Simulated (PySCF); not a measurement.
**B2PLYP/6-31G(d,p) (spherical functions) run of CHF3S (trifluoromethanethiol)**

What is the vertical ionisation energy of CHF3S (trifluoromethanethiol) at B2PLYP/6-31G** (spherical functions)? 

The calculation is run with PySCF 2.14.0.

## Step 1: The molecule

CHF3S: 6 atoms, total charge 0, spin state singlet. As SMILES, `FC(F)(F)S`. Geometry: relaxed at PBE0-D4/def2-TZVP.

Bond lengths: F1–C2 1.331 Å, C2–F3 1.333 Å, C2–F4 1.333 Å, C2–S5 1.805 Å, S5–H6 1.343 Å. Angles: F1–C2–F3 108.2°, F1–C2–F4 108.2°, F1–C2–S5 108.0°, F3–C2–F4 106.9°, F3–C2–S5 112.7°, F4–C2–S5 112.7°, C2–S5–H6 93.2°.

## Step 2: A single-point energy at B2PLYP/6-31G(d,p) (spherical functions)

run.py reads:

```python
# FC(F)(F)S
from pyscf import gto, dft, mp

mol = gto.M(
    atom='''
F        0.555700      -0.904600       1.298300
C        0.126100      -0.394900       0.146500
F       -0.982300      -1.045000      -0.208500
F        1.041700      -0.649700      -0.788400
S       -0.150000       1.372100       0.387100
H       -0.549200       1.558100      -0.881200
''',
    max_memory=1860,
    basis='6-31g**',
    verbose=4,
)

mf = dft.RKS(mol, xc='0.53*HF + 0.47*B88, 0.73*LYP')
mf.conv_tol = 1e-10
mf.grids.level = 4
mf.kernel()
if not mf.converged:
    mf = mf.newton().run(mf.mo_coeff, mf.mo_occ)

pt = mp.MP2(mf, frozen=9).run()
etot = mf.e_tot + 0.27 * pt.e_corr
print('PT2 part  %.8f' % (0.27 * pt.e_corr))
print('E = %.10f Eh' % etot)
```

On the command line:

```bash
$ OMP_NUM_THREADS=1 python run.py
```

Output:

```text
PySCF version 2.14.0

[INPUT] num. atoms = 6
[INPUT] num. electrons = 50
[INPUT] charge = 0
[INPUT] spin (= nelec alpha-beta = 2S) = 0
[INPUT] symmetry False subgroup None
[INPUT] Mole.unit = angstrom
[INPUT] Symbol           X                Y                Z      unit          X                Y                Z       unit  Magmom
[INPUT]  1 F      0.555700000000  -0.904600000000   1.298300000000 AA    1.050120807421  -1.709446252282   2.453431427523 Bohr   0.0
[INPUT]  2 C      0.126100000000  -0.394900000000   0.146500000000 AA    0.238294464308  -0.746252846591   0.276844877249 Bohr   0.0
[INPUT]  3 F     -0.982300000000  -1.045000000000  -0.208500000000 AA   -1.856277972160  -1.974763800170  -0.394007896972 Bohr   0.0
[INPUT]  4 F      1.041700000000  -0.649700000000  -0.788400000000 AA    1.968527703959  -1.227755063130  -1.489860076607 Bohr   0.0
[INPUT]  5 S     -0.150000000000   1.372100000000   0.387100000000 AA   -0.283458918685   2.592893215516   0.731512982819 Bohr   0.0
[INPUT]  6 H     -0.549200000000   1.558100000000  -0.881200000000 AA   -1.037837587611   2.944382274685  -1.665226660967 Bohr   0.0

nuclear repulsion = 252.710836972443
number of shells = 35
number of NR pGTOs = 166
number of NR cGTOs = 79
basis = 6-31g**
ecp = {}

******** <class 'pyscf.dft.rks.RKS'> ********
method = RKS
initial guess = minao
damping factor = 0
level_shift factor = 0
DIIS = <class 'pyscf.scf.diis.CDIIS'>
diis_start_cycle = 1
diis_space = 8
diis_damp = 0
SCF conv_tol = 1e-10
SCF conv_tol_grad = None
SCF max_cycles = 50
direct_scf = True
direct_scf_tol = 1e-13
XC library pyscf.dft.libxc version 7.0.0
    S. Lehtola, C. Steigemann, M. J.T. Oliveira, and M. A.L. Marques.,  SoftwareX 7, 1–5 (2018)
XC functionals = 0.53*HF + 0.47*B88, 0.73*LYP
    A. D. Becke.,  Phys. Rev. A 38, 3098 (1988)
    C. Lee, W. Yang, and R. G. Parr.,  Phys. Rev. B 37, 785 (1988)
    B. Miehlich, A. Savin, H. Stoll, and H. Preuss.,  Chem. Phys. Lett. 157, 200 (1989)
radial grids:
    Treutler-Ahlrichs [JCP 102, 346 (1995); DOI:10.1063/1.469408] (M4) radial grids

becke partition: Becke, JCP 88, 2547 (1988); DOI:10.1063/1.454033
pruning grids: <function nwchem_prune>
grids dens level: 4
symmetrized grids: False
atomic radii adjust function: <function treutler_atomic_radii_adjust>
small_rho_cutoff = 0
Set gradient conv threshold to 1e-05
Initial guess from minao.
tot grids = 159520
init E= -736.420192430314
  HOMO = -0.303327410380985  LUMO = 0.022774347368216  gap/eV = 8.87368
cycle= 1 E= -735.560108226366  delta_E= 0.86  |g|= 0.95  |ddm|= 2.42
  HOMO = -0.350606368658877  LUMO = -0.00264190002718223  gap/eV = 9.46860
cycle= 2 E= -735.539042343332  delta_E= 0.0211  |g|= 1.08  |ddm|= 1.19
  HOMO = -0.337587122715119  LUMO = 0.0458984680637196  gap/eV = 10.43517
cycle= 3 E= -735.734726992233  delta_E= -0.196  |g|= 0.0327  |ddm|= 0.621
  HOMO = -0.340347238220487  LUMO = 0.0486071700821893  gap/eV = 10.58399
cycle= 4 E= -735.735046112358  delta_E= -0.000319  |g|= 0.0137  |ddm|= 0.0544
  HOMO = -0.338261699983917  LUMO = 0.050192626402572  gap/eV = 10.57038
cycle= 5 E= -735.735101067482  delta_E= -5.5e-05  |g|= 0.00288  |ddm|= 0.0204
  HOMO = -0.338907120403144  LUMO = 0.049795585401982  gap/eV = 10.57714
cycle= 6 E= -735.735103263595  delta_E= -2.2e-06  |g|= 0.000885  |ddm|= 0.00419
  HOMO = -0.338870698187139  LUMO = 0.0497962396014637  gap/eV = 10.57617
cycle= 7 E= -735.735103483047  delta_E= -2.19e-07  |g|= 0.000247  |ddm|= 0.00132
  HOMO = -0.338840847966018  LUMO = 0.0498169656714804  gap/eV = 10.57592
cycle= 8 E= -735.735103494984  delta_E= -1.19e-08  |g|= 8.74e-05  |ddm|= 0.00028
  HOMO = -0.33884929492755  LUMO = 0.0498135498610903  gap/eV = 10.57605
cycle= 9 E= -735.735103496594  delta_E= -1.61e-09  |g|= 1.65e-05  |ddm|= 8.93e-05
  HOMO = -0.338851894410139  LUMO = 0.049812544633733  gap/eV = 10.57610
cycle= 10 E= -735.735103496658  delta_E= -6.46e-11  |g|= 3.28e-06  |ddm|= 2.42e-05
  HOMO = -0.338850625787343  LUMO = 0.0498135055514828  gap/eV = 10.57609
Extra cycle  E= -735.735103496669  delta_E= -1.08e-11  |g|= 1.71e-06  |ddm|= 6.98e-06
converged SCF energy = -735.735103496669

******** <class 'pyscf.mp.mp2.RMP2'> ********
nocc = 16, nmo = 70
frozen orbitals 9
E(RMP2) = -736.65505505854  E_corr = -0.919951561870906
E(SCS-RMP2) = -736.618645895187  E_corr = -0.883542398517922
E_corr(same-spin) = -0.254307087377498
E_corr(oppo-spin) = -0.665644474493408
PT2 part  -0.24838692
E = -735.9834904184 Eh
```

Run time: 11 s. Hardware: 1 thread of Arm Neoverse V1, shared host; peak memory 0.4 GiB.

## Step 3: The doublet cation, same level

calc.py reads:

```python
from pyscf import gto, dft, mp

mol = gto.M(
    atom=[
    ('F', (0.555700, -0.904600, 1.298300)),
    ('C', (0.126100, -0.394900, 0.146500)),
    ('F', (-0.982300, -1.045000, -0.208500)),
    ('F', (1.041700, -0.649700, -0.788400)),
    ('S', (-0.150000, 1.372100, 0.387100)),
    ('H', (-0.549200, 1.558100, -0.881200)),
],
    basis='6-31g**',
    spin=1,
    verbose=3,
    max_memory=1860,
    charge=1,
)

calc0 = dft.UKS(mol)
calc0.xc = '0.53*HF + 0.47*B88, 0.73*LYP'
calc0.conv_tol = 1e-10
calc0.grids.level = 4
calc0.kernel()
if not calc0.converged:
    calc0 = calc0.newton().run(calc0.mo_coeff, calc0.mo_occ)

pt = mp.MP2(calc0, frozen=9).run()
e_final = calc0.e_tot + 0.27 * pt.e_corr
print('PT2 part  %.8f' % (0.27 * pt.e_corr))
print(f'total energy: {e_final:.8f} hartree')
```

On the command line:

```bash
$ OMP_NUM_THREADS=1 python calc.py
```

Output:

```text
WARN: HOMO -0.303327410380985 >= LUMO -0.303327410380986

converged SCF energy = -735.350283988119  <S^2> = 0.75635037  2S+1 = 2.0063403
E(UMP2) = -736.253639398237  E_corr = -0.903355410118051
E(SCS-UMP2) = -736.217847978576  E_corr = -0.867563990456725
PT2 part  -0.24390596
total energy: -735.59418995 hartree
```

Wall time 24 s (1 thread of Arm Neoverse V1, shared host); peak memory 0.41 GiB.

## Step 4: What came out

At B2PLYP/6-31G** (spherical functions), 9 core orbitals frozen:

```
                                                                quantity          value
                                             singlet CHF3S: total energy  -735.98349 Eh
                                 singlet CHF3S: dipole moment (SCF part)         1.45 D
                        singlet CHF3S: HOMO energy (SCF part's orbitals)       -9.22 eV
                        singlet CHF3S: LUMO energy (SCF part's orbitals)        1.36 eV
                      singlet CHF3S: HOMO–LUMO gap (SCF part's orbitals)       10.58 eV
                                            doublet cation: total energy  -735.59419 Eh
doublet cation: HOMO energy (SCF part's orbitals) (highest over α and β)      -19.22 eV
 doublet cation: LUMO energy (SCF part's orbitals) (lowest over α and β)      -11.71 eV
                                                    doublet cation: ⟨S²⟩          0.756
                      vertical ionisation energy (to the doublet cation)      10.593 eV
```

What this shows: The vertical ionisation energy comes to 10.59 eV (1022 kJ/mol). The negative HOMO energy of the first species, 9.22 eV, lies 1.37 eV below that difference. Mulliken charges (doublet cation) run from -0.26 on F1 to +0.86 on C2.
